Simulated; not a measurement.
A calculation on chalcopyrite ZnSiP2 returned lattice constant a 5.305 Å, lattice parameter c 10.353 Å, equilibrium volume per atom 18.21 Å³/atom, bulk modulus 98.8 GPa, cohesive energy 4.20 eV/atom.

For reference: lattice constant a 5.399 Å (measured, 293 K, no zero-point or thermal correction; as tabulated in Martinez et al. (2015), arXiv:1506.05371); lattice parameter c 10.450 Å (measured, 293 K, no zero-point or thermal correction; as tabulated in Martinez et al. (2015), arXiv:1506.05371).

Problem. Which level of theory produced these numbers?
A) PBEsol-D3(BJ)
B) PBEsol
C) r²SCAN-D4
D) PBE-D4

Solution. A, PBEsol-D3(BJ)

The others give: PBE-D4 5.355 Å, 10.422 Å, 18.68 Å³/atom, 92.9 GPa, 3.84 eV/atom; PBEsol 5.353 Å, 10.444 Å, 18.71 Å³/atom, 92.6 GPa, 3.90 eV/atom; r²SCAN-D4 5.357 Å, 10.432 Å, 18.71 Å³/atom, 96.2 GPa, 3.76 eV/atom.

Unless a cell is named, each level is at its own relaxed cell (PBE-D4 18.68, PBEsol 18.70, PBEsol-D3(BJ) 18.21, r²SCAN-D4 18.71 Å³/atom).

The program's density-functional and Hartree–Fock values are scalar-relativistic unless marked +SOC, with PAW data made under PBE.
